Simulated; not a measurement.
# CHClF2: geometry and frequencies at several levels

The task, for CHClF2: geometry and frequencies at several levels.

Computed with an electronic-structure code (the levels named in each step, unless a step's input says otherwise).

**What was measured.**

From NIST CCCBDB Release 22 (SRD 101), experimental dipoles, for the gas of CHClF2: dipole moment 1.42 D.

The runs below are set against these values where they give the same quantity.

### Step 1. Starting point

Bond lengths: F1–C2 1.335 Å, C2–F3 1.334 Å, C2–Cl4 1.778 Å, C2–H5 1.100 Å. Angles: F1–C2–F3 107.5°, F1–C2–Cl4 109.8°, F1–C2–H5 109.6°, F3–C2–Cl4 109.9°, F3–C2–H5 109.6°, Cl4–C2–H5 110.4°.

Structure file:

```xyz
5

F    -0.9371    1.1457   -0.2536
C    -0.4756    0.0478    0.3487
F    -1.1055   -0.9987   -0.1886
Cl    1.2755   -0.0976    0.0783
H    -0.6948    0.0974    1.4256
```

### Step 2. A rough first relaxation, PBE-D4/def2-SVP

This run stands in another session on the same molecule. It ended at:

```xyz
5

F    -0.9407    1.1625   -0.2591
C    -0.4865    0.0485    0.3411
F    -1.1115   -1.0151   -0.1933
Cl    1.2813   -0.0979    0.0874
H    -0.6801    0.0967    1.4342
```

### Step 3. Relaxation, HF/STO-3G

Input file input.yaml:

```yaml
crystal:
  periodic: [false, false, false]
  atoms:
    - { symbol: F, position_ang: [-0.94066506, 1.16245478, -0.25908216] }
    - { symbol: C, position_ang: [-0.48647542, 0.04847004, 0.34105801] }
    - { symbol: F, position_ang: [-1.11154595, -1.01509929, -0.19326661] }
    - { symbol: Cl, position_ang: [1.28131581, -0.09791909, 0.08741521] }
    - { symbol: H, position_ang: [-0.68014938, 0.09671356, 1.43417555] }
basis:
  gaussian: { orbitals: STO-3G }
hamiltonian:
  xc: hf
relax:
  f_tol: 0.002
  max_steps: 150
```

Started as:

```sh
$ dft run input.yaml --threads 2 --pin off --max-ram 5120MiB --backend cpu --events-out ev --progress --plain --runs-dir out
```

Log (excerpt; [...] marks lines left out):

```text
Warning: RAYON_NUM_THREADS=2 ignored (pool sized by the plan → 2); use --threads N
[...]
Functional definition: HF
[...]
358 factors; integrals over basis functions are off by at most 6.4e-6 eV
[...]
mean field -18738.67213116 eV, -688.6334992921 hartree, gradient 6.4e-6 eV, S^2 0.000000; 0 other end points of the search recorded, 0 dependent functions left out
[...]
reference -18738.67213116 eV, -688.6334992921 hartree; 21, 21 occupied and 4, 4 virtual orbitals, 358 factors
relax step   1: F+E_penalty+E_count = -18738.67213116 eV  Δ(F+E_penalty+E_count) = +0.000e0 eV  max|allowed force component| = 1.598e0 eV/Å  Δτ_max = 0.0000 Å  (25 SCF iters, accepted)
[...]
relax step   5: F+E_penalty+E_count = -18738.74071831 eV  Δ(F+E_penalty+E_count) = -1.384e-5 eV  max|allowed force component| = 2.916e-3 eV/Å  Δτ_max = 0.0006 Å  (24 SCF iters, accepted)
[...]
relax step   6: F+E_penalty+E_count = -18738.74071859 eV  Δ(F+E_penalty+E_count) = -2.850e-7 eV  max|allowed force component| = 1.465e-4 eV/Å  Δτ_max = 0.0001 Å  (24 SCF iters, accepted)
358 factors; integrals over basis functions are off by at most 6.4e-6 eV
mean field -18738.74071859 eV, -688.6360198336 hartree, gradient 5.7e-6 eV, S^2 0.000000; 1 other end points of the search recorded, 0 dependent functions left out
[...]
reference -18738.74071859 eV, -688.6360198336 hartree; 21, 21 occupied and 4, 4 virtual orbitals, 358 factors
Total energy: -18738.74071859 eV, -688.6360198336 hartree
Atom 0 at    -0.952444     1.180901    -0.269382 Å, force    -0.000019     0.000052     0.000071 eV/Å
Atom 1 at    -0.504912     0.050034     0.344798 Å, force     0.000055    -0.000004     0.000001 eV/Å
Atom 2 at    -1.126106    -1.032071    -0.202495 Å, force    -0.000027    -0.000044     0.000074 eV/Å
Atom 3 at     1.314134    -0.100304     0.093711 Å, force     0.000047    -0.000004     0.000001 eV/Å
Atom 4 at    -0.668191     0.096060     1.443667 Å, force    -0.000056    -0.000000    -0.000147 eV/Å
Dipole moment:    -0.330602     0.033507     0.250240 e Å
```

It took 2.4 s on 2 threads of Intel Xeon at 2.70GHz, shared host; peak memory 0.12 GiB.

Step by step:

```
step  energy from step 1 (eV)  largest force component (eV/Å)
   1                   0.0000                          1.5979
   2                  -0.0641                          0.4606
   3                  -0.0684                          0.0979
   4                  -0.0686                          0.0190
   5                  -0.0686                          0.0029
   6                  -0.0686                          0.0001
```

Step 1 is the start.

Before: Bond lengths: F1–C2 1.344 Å, C2–F3 1.344 Å, C2–Cl4 1.792 Å, C2–H5 1.111 Å. Angles: F1–C2–F3 108.7°, F1–C2–Cl4 109.7°, F1–C2–H5 110.1°, F3–C2–Cl4 109.7°, F3–C2–H5 110.1°, Cl4–C2–H5 108.3°.

After: Bond lengths: F1–C2 1.362 Å, C2–F3 1.362 Å, C2–Cl4 1.842 Å, C2–H5 1.112 Å. Angles: F1–C2–F3 109.2°, F1–C2–Cl4 109.3°, F1–C2–H5 111.3°, F3–C2–Cl4 109.3°, F3–C2–H5 111.3°, Cl4–C2–H5 106.4°.

### Step 4. Frequencies, HF/STO-3G

Input file input.yaml:

```yaml
crystal:
  periodic: [false, false, false]
  atoms:
    - { symbol: F, position_ang: [-0.9524444, 1.1809007, -0.26938171] }
    - { symbol: C, position_ang: [-0.50491175, 0.05003378, 0.34479844] }
    - { symbol: F, position_ang: [-1.12610624, -1.03207067, -0.20249498] }
    - { symbol: Cl, position_ang: [1.3141337, -0.10030401, 0.09371076] }
    - { symbol: H, position_ang: [-0.6681913, 0.09606021, 1.44366749] }
basis:
  gaussian: { orbitals: STO-3G }
hamiltonian:
  xc: hf
phonons: {}
```

Started as:

```sh
$ dft run input.yaml --threads 2 --pin off --max-ram 5120MiB --backend cpu --events-out ev --progress --plain --runs-dir out
```

Log (excerpt; [...] marks lines left out):

```text
Warning: RAYON_NUM_THREADS=2 ignored (pool sized by the plan → 2); use --threads N
[...]
Functional definition: HF
[...]
358 factors; integrals over basis functions are off by at most 6.4e-6 eV
[...]
mean field -18738.74071847 eV, -688.6360198289 hartree, gradient 7.5e-6 eV, S^2 0.000000; 0 other end points of the search recorded, 0 dependent functions left out
[...]
reference -18738.74071847 eV, -688.6360198289 hartree; 21, 21 occupied and 4, 4 virtual orbitals, 358 factors
[...]
358 factors; integrals over basis functions are off by at most 6.4e-6 eV
[...]
mean field -18738.74068223 eV, -688.6360184974 hartree, gradient 1.6e-6 eV, S^2 0.000000; 0 other end points of the search recorded, 0 dependent functions left out
[...]
reference -18738.74068223 eV, -688.6360184974 hartree; 21, 21 occupied and 4, 4 virtual orbitals, 358 factors
[...]
358 factors; integrals over basis functions are off by at most 6.4e-6 eV
[...]
358 factors; integrals over basis functions are off by at most 6.4e-6 eV
mean field -18738.74064024 eV, -688.6360169543 hartree, gradient 1.6e-6 eV, S^2 0.000000; 0 other end points of the search recorded, 0 dependent functions left out
[...]
reference -18738.74064024 eV, -688.6360169543 hartree; 21, 21 occupied and 4, 4 virtual orbitals, 358 factors
Total energy: -18738.74071847 eV, -688.6360198289 hartree
Atom 0 at    -0.952444     1.180901    -0.269382 Å, force    -0.000018     0.000052     0.000071 eV/Å
Atom 1 at    -0.504912     0.050034     0.344798 Å, force     0.000051    -0.000004    -0.000001 eV/Å
Atom 2 at    -1.126106    -1.032071    -0.202495 Å, force    -0.000026    -0.000045     0.000074 eV/Å
Atom 3 at     1.314134    -0.100304     0.093711 Å, force     0.000049    -0.000004     0.000001 eV/Å
Atom 4 at    -0.668191     0.096060     1.443667 Å, force    -0.000056    -0.000000    -0.000146 eV/Å
Dipole moment:    -0.330602     0.033507     0.250240 e Å
Vibrations: 364.47 424.22 600.88 896.69 1296.73 1373.89 1475.81 1611.55 3545.63 cm⁻¹, zero-point energy 0.718480 eV
```

Run time: 3.5 s. Hardware: 2 threads of Intel Xeon at 2.70GHz, shared host; peak memory 0.088 GiB.

Harmonic frequencies (cm⁻¹; negative: imaginary): 364, 424, 601, 897, 1297, 1374, 1476, 1612, 3546.

### Step 5. Relaxation, HF/6-31G*

Input file input.yaml:

```yaml
crystal:
  periodic: [false, false, false]
  atoms:
    - { symbol: F, position_ang: [-0.94066506, 1.16245478, -0.25908216] }
    - { symbol: C, position_ang: [-0.48647542, 0.04847004, 0.34105801] }
    - { symbol: F, position_ang: [-1.11154595, -1.01509929, -0.19326661] }
    - { symbol: Cl, position_ang: [1.28131581, -0.09791909, 0.08741521] }
    - { symbol: H, position_ang: [-0.68014938, 0.09671356, 1.43417555] }
basis:
  gaussian: { orbitals: "6-31G*" }
hamiltonian:
  xc: hf
relax:
  f_tol: 0.002
  max_steps: 150
```

Started as:

```sh
$ dft run input.yaml --threads 2 --pin off --max-ram 5120MiB --backend cpu --events-out ev --progress --plain --runs-dir out
```

Log (excerpt; [...] marks lines left out):

```text
Warning: RAYON_NUM_THREADS=2 ignored (pool sized by the plan → 2); use --threads N
[...]
Functional definition: HF
[...]
663 factors; integrals over basis functions are off by at most 3.3e-4 eV
[...]
mean field -18960.72841366 eV, -696.7939171587 hartree, gradient 1.8e-5 eV, S^2 0.000000; 0 other end points of the search recorded, 0 dependent functions left out
[...]
reference -18960.72841366 eV, -696.7939171587 hartree; 21, 21 occupied and 45, 45 virtual orbitals, 663 factors
relax step   1: F+E_penalty+E_count = -18960.72841366 eV  Δ(F+E_penalty+E_count) = +0.000e0 eV  max|allowed force component| = 1.424e0 eV/Å  Δτ_max = 0.0000 Å  (33 SCF iters, accepted)
[...]
relax step   5: F+E_penalty+E_count = -18960.80953175 eV  Δ(F+E_penalty+E_count) = -8.421e-6 eV  max|allowed force component| = 6.731e-3 eV/Å  Δτ_max = 0.0004 Å  (24 SCF iters, accepted)
[...]
relax step   6: F+E_penalty+E_count = -18960.80953242 eV  Δ(F+E_penalty+E_count) = -6.636e-7 eV  max|allowed force component| = 5.461e-5 eV/Å  Δτ_max = 0.0001 Å  (20 SCF iters, accepted)
663 factors; integrals over basis functions are off by at most 2.8e-4 eV
mean field -18960.80953242 eV, -696.7968982180 hartree, gradient 4.7e-5 eV, S^2 0.000000; 1 other end points of the search recorded, 0 dependent functions left out
[...]
reference -18960.80953242 eV, -696.7968982180 hartree; 21, 21 occupied and 45, 45 virtual orbitals, 663 factors
Total energy: -18960.80953242 eV, -696.7968982180 hartree
Atom 0 at    -0.929310     1.139646    -0.246212 Å, force     0.000035     0.000022     0.000053 eV/Å
Atom 1 at    -0.482692     0.048398     0.348378 Å, force    -0.000017     0.000000    -0.000047 eV/Å
Atom 2 at    -1.096716    -0.993610    -0.181735 Å, force     0.000031    -0.000024     0.000055 eV/Å
Atom 3 at     1.250756    -0.095513     0.087673 Å, force    -0.000001    -0.000001    -0.000022 eV/Å
Atom 4 at    -0.679558     0.095699     1.402196 Å, force    -0.000047     0.000002    -0.000039 eV/Å
Dipole moment:    -0.068313     0.015513     0.335887 e Å
```

It took 5.3 s on 2 threads of Intel Xeon at 2.70GHz, shared host; peak memory 0.13 GiB.

Relaxation path:

| step | E - E(step 1) (eV) | largest force component (eV/Å) |
| --- | --- | --- |
| 1 | 0.0000 | 1.4236 |
| 2 | -0.0743 | 0.3675 |
| 3 | -0.0810 | 0.0631 |
| 4 | -0.0811 | 0.0282 |
| 5 | -0.0811 | 0.0067 |
| 6 | -0.0811 | 0.0001 |

Step 1 is the start.

Before: Bond lengths: F1–C2 1.344 Å, C2–F3 1.344 Å, C2–Cl4 1.792 Å, C2–H5 1.111 Å. Angles: F1–C2–F3 108.7°, F1–C2–Cl4 109.7°, F1–C2–H5 110.1°, F3–C2–Cl4 109.7°, F3–C2–H5 110.1°, Cl4–C2–H5 108.3°.

After: Bond lengths: F1–C2 1.321 Å, C2–F3 1.321 Å, C2–Cl4 1.759 Å, C2–H5 1.073 Å. Angles: F1–C2–F3 108.3°, F1–C2–Cl4 109.5°, F1–C2–H5 110.1°, F3–C2–Cl4 109.5°, F3–C2–H5 110.1°, Cl4–C2–H5 109.3°.

### Step 6. Frequencies, HF/6-31G*

Input file input.yaml:

```yaml
crystal:
  periodic: [false, false, false]
  atoms:
    - { symbol: F, position_ang: [-0.9293097, 1.13964565, -0.24621222] }
    - { symbol: C, position_ang: [-0.48269191, 0.04839827, 0.34837796] }
    - { symbol: F, position_ang: [-1.09671591, -0.99360971, -0.18173493] }
    - { symbol: Cl, position_ang: [1.25075583, -0.09551298, 0.087673] }
    - { symbol: H, position_ang: [-0.6795583, 0.09569876, 1.4021962] }
basis:
  gaussian: { orbitals: "6-31G*" }
hamiltonian:
  xc: hf
phonons: {}
```

Started as:

```sh
$ dft run input.yaml --threads 2 --pin off --max-ram 5120MiB --backend cpu --events-out ev --progress --plain --runs-dir out
```

Log (excerpt; [...] marks lines left out):

```text
Warning: RAYON_NUM_THREADS=2 ignored (pool sized by the plan → 2); use --threads N
[...]
Functional definition: HF
[...]
659 factors; integrals over basis functions are off by at most 2.8e-4 eV
[...]
mean field -18960.80948096 eV, -696.7968963269 hartree, gradient 1.4e-5 eV, S^2 0.000000; 0 other end points of the search recorded, 0 dependent functions left out
[...]
reference -18960.80948096 eV, -696.7968963269 hartree; 21, 21 occupied and 45, 45 virtual orbitals, 659 factors
[...]
659 factors; integrals over basis functions are off by at most 2.8e-4 eV
[...]
mean field -18960.80944212 eV, -696.7968948998 hartree, gradient 2.0e-6 eV, S^2 0.000000; 0 other end points of the search recorded, 0 dependent functions left out
[...]
reference -18960.80944212 eV, -696.7968948998 hartree; 21, 21 occupied and 45, 45 virtual orbitals, 659 factors
[...]
659 factors; integrals over basis functions are off by at most 2.8e-4 eV
[...]
659 factors; integrals over basis functions are off by at most 2.8e-4 eV
mean field -18960.80940832 eV, -696.7968936577 hartree, gradient 1.9e-6 eV, S^2 0.000000; 0 other end points of the search recorded, 0 dependent functions left out
[...]
reference -18960.80940832 eV, -696.7968936577 hartree; 21, 21 occupied and 45, 45 virtual orbitals, 659 factors
Total energy: -18960.80948096 eV, -696.7968963269 hartree
Atom 0 at    -0.929310     1.139646    -0.246212 Å, force    -0.000010    -0.000004     0.000043 eV/Å
Atom 1 at    -0.482692     0.048398     0.348378 Å, force     0.000036    -0.000004    -0.000036 eV/Å
Atom 2 at    -1.096716    -0.993610    -0.181735 Å, force    -0.000009     0.000009     0.000043 eV/Å
Atom 3 at     1.250756    -0.095513     0.087673 Å, force     0.000028    -0.000002    -0.000004 eV/Å
Atom 4 at    -0.679558     0.095699     1.402196 Å, force    -0.000045     0.000002    -0.000047 eV/Å
Dipole moment:    -0.068312     0.015513     0.335886 e Å
Vibrations: 398.77 448.07 646.43 892.28 1255.81 1310.44 1496.64 1549.85 3399.94 cm⁻¹, zero-point energy 0.706600 eV
```

It took 9.1 s on 2 threads of Intel Xeon at 2.70GHz, shared host; peak memory 0.12 GiB.

Harmonic frequencies (cm⁻¹; negative: imaginary): 399, 448, 646, 892, 1256, 1310, 1497, 1550, 3400.

### Step 7. Relaxation, LDA/def2-SVP

Input file input.yaml:

```yaml
crystal:
  periodic: [false, false, false]
  atoms:
    - { symbol: F, position_ang: [-0.94066506, 1.16245478, -0.25908216] }
    - { symbol: C, position_ang: [-0.48647542, 0.04847004, 0.34105801] }
    - { symbol: F, position_ang: [-1.11154595, -1.01509929, -0.19326661] }
    - { symbol: Cl, position_ang: [1.28131581, -0.09791909, 0.08741521] }
    - { symbol: H, position_ang: [-0.68014938, 0.09671356, 1.43417555] }
basis:
  gaussian: { orbitals: def2-SVP }
hamiltonian:
  xc: lda
relax:
  f_tol: 0.002
  max_steps: 150
```

Started as:

```sh
$ dft run input.yaml --threads 2 --pin off --max-ram 5120MiB --backend cpu --events-out ev --progress --plain --runs-dir out
```

Log (excerpt; [...] marks lines left out):

```text
Warning: RAYON_NUM_THREADS=2 ignored (pool sized by the plan → 2); use --threads N
[...]
Functional definition: SPW92
[...]
707 factors; their error is unknown
[...]
mean field -18916.03137816 eV, -695.1513314008 hartree, gradient 7.6e-6 eV, S^2 0.000000; 0 other end points of the search recorded, 0 dependent functions left out
[...]
reference -18916.03139484 eV, -695.1513320138 hartree; 21, 21 occupied and 44, 44 virtual orbitals, 707 factors
relax step   1: F+E_penalty+E_count = -18916.03137816 eV  Δ(F+E_penalty+E_count) = +0.000e0 eV  max|allowed force component| = 7.707e-1 eV/Å  Δτ_max = 0.0000 Å  (25 SCF iters, accepted)
[...]
relax step   5: F+E_penalty+E_count = -18916.05456827 eV  Δ(F+E_penalty+E_count) = -3.260e-6 eV  max|allowed force component| = 3.900e-3 eV/Å  Δτ_max = 0.0003 Å  (17 SCF iters, accepted)
[...]
relax step   6: F+E_penalty+E_count = -18916.05456859 eV  Δ(F+E_penalty+E_count) = -3.245e-7 eV  max|allowed force component| = 4.668e-5 eV/Å  Δτ_max = 0.0001 Å  (17 SCF iters, accepted)
707 factors; their error is unknown
mean field -18916.05456859 eV, -695.1521836334 hartree, gradient 1.4e-5 eV, S^2 0.000000; 1 other end points of the search recorded, 0 dependent functions left out
[...]
reference -18916.05458515 eV, -695.1521842420 hartree; 21, 21 occupied and 44, 44 virtual orbitals, 707 factors
Total energy: -18916.05458515 eV, -695.1521842420 hartree
Atom 0 at    -0.932205     1.146765    -0.256425 Å, force     0.000030     0.000007     0.000037 eV/Å
Atom 1 at    -0.485410     0.048280     0.337416 Å, force    -0.000019     0.000000    -0.000047 eV/Å
Atom 2 at    -1.100733    -1.000791    -0.191515 Å, force     0.000029    -0.000010     0.000037 eV/Å
Atom 3 at     1.260562    -0.096337     0.085883 Å, force    -0.000005    -0.000000    -0.000018 eV/Å
Atom 4 at    -0.679734     0.096702     1.434941 Å, force    -0.000035     0.000002    -0.000009 eV/Å
Dipole moment:    -0.057490     0.012468     0.263253 e Å
```

Wall time 4.2 s (2 threads of Intel Xeon at 2.70GHz, shared host); peak memory 0.14 GiB.

Step by step:

| step | energy from step 1 (eV) | largest force component (eV/Å) |
| --- | --- | --- |
| 1 | 0.0000 | 0.7707 |
| 2 | -0.0192 | 0.3947 |
| 3 | -0.0232 | 0.0320 |
| 4 | -0.0232 | 0.0154 |
| 5 | -0.0232 | 0.0039 |
| 6 | -0.0232 | 0.0000 |

Step 1 is the start.

Before: Bond lengths: F1–C2 1.344 Å, C2–F3 1.344 Å, C2–Cl4 1.792 Å, C2–H5 1.111 Å. Angles: F1–C2–F3 108.7°, F1–C2–Cl4 109.7°, F1–C2–H5 110.1°, F3–C2–Cl4 109.7°, F3–C2–H5 110.1°, Cl4–C2–H5 108.3°.

After: Bond lengths: F1–C2 1.326 Å, C2–F3 1.326 Å, C2–Cl4 1.770 Å, C2–H5 1.116 Å. Angles: F1–C2–F3 108.7°, F1–C2–Cl4 109.7°, F1–C2–H5 110.2°, F3–C2–Cl4 109.7°, F3–C2–H5 110.2°, Cl4–C2–H5 108.4°.

### Step 8. Frequencies, LDA/def2-SVP

Input file input.yaml:

```yaml
crystal:
  periodic: [false, false, false]
  atoms:
    - { symbol: F, position_ang: [-0.93220486, 1.14676476, -0.25642457] }
    - { symbol: C, position_ang: [-0.48541008, 0.04828026, 0.33741616] }
    - { symbol: F, position_ang: [-1.10073324, -1.00079066, -0.19151503] }
    - { symbol: Cl, position_ang: [1.26056243, -0.09633667, 0.0858828] }
    - { symbol: H, position_ang: [-0.67973425, 0.0967023, 1.43494063] }
basis:
  gaussian: { orbitals: def2-SVP }
hamiltonian:
  xc: lda
phonons: {}
```

Started as:

```sh
$ dft run input.yaml --threads 2 --pin off --max-ram 5120MiB --backend cpu --events-out ev --progress --plain --runs-dir out
```

Log (excerpt; [...] marks lines left out):

```text
Warning: RAYON_NUM_THREADS=2 ignored (pool sized by the plan → 2); use --threads N
[...]
Functional definition: SPW92
[...]
707 factors; their error is unknown
[...]
mean field -18916.05456858 eV, -695.1521836331 hartree, gradient 5.9e-5 eV, S^2 0.000000; 0 other end points of the search recorded, 0 dependent functions left out
[...]
reference -18916.05458514 eV, -695.1521842417 hartree; 21, 21 occupied and 44, 44 virtual orbitals, 707 factors
[...]
707 factors; their error is unknown
mean field -18916.05453644 eV, -695.1521824520 hartree, gradient 1.9e-6 eV, S^2 0.000000; 0 other end points of the search recorded, 0 dependent functions left out
[...]
reference -18916.05455301 eV, -695.1521830607 hartree; 21, 21 occupied and 44, 44 virtual orbitals, 707 factors
[...]
707 factors; their error is unknown
[...]
707 factors; their error is unknown
mean field -18916.05451221 eV, -695.1521815616 hartree, gradient 7.7e-7 eV, S^2 0.000000; 0 other end points of the search recorded, 0 dependent functions left out
[...]
reference -18916.05452878 eV, -695.1521821704 hartree; 21, 21 occupied and 44, 44 virtual orbitals, 707 factors
Total energy: -18916.05458514 eV, -695.1521842417 hartree
Atom 0 at    -0.932205     1.146765    -0.256425 Å, force     0.000031     0.000006     0.000038 eV/Å
Atom 1 at    -0.485410     0.048280     0.337416 Å, force    -0.000024     0.000000    -0.000047 eV/Å
Atom 2 at    -1.100733    -1.000791    -0.191515 Å, force     0.000030    -0.000008     0.000038 eV/Å
Atom 3 at     1.260562    -0.096337     0.085883 Å, force    -0.000002    -0.000000    -0.000019 eV/Å
Atom 4 at    -0.679734     0.096702     1.434941 Å, force    -0.000034     0.000002    -0.000010 eV/Å
Dipole moment:    -0.057492     0.012468     0.263253 e Å
Vibrations: 360.10 407.17 604.50 796.62 1160.54 1189.65 1253.49 1334.05 3003.63 cm⁻¹, zero-point energy 0.626724 eV
```

It took 6.2 s on 2 threads of Intel Xeon at 2.70GHz, shared host; peak memory 0.11 GiB.

Harmonic frequencies (cm⁻¹; negative: imaginary): 360, 407, 605, 797, 1161, 1190, 1253, 1334, 3004.

(Continued in part 2 of 2.)
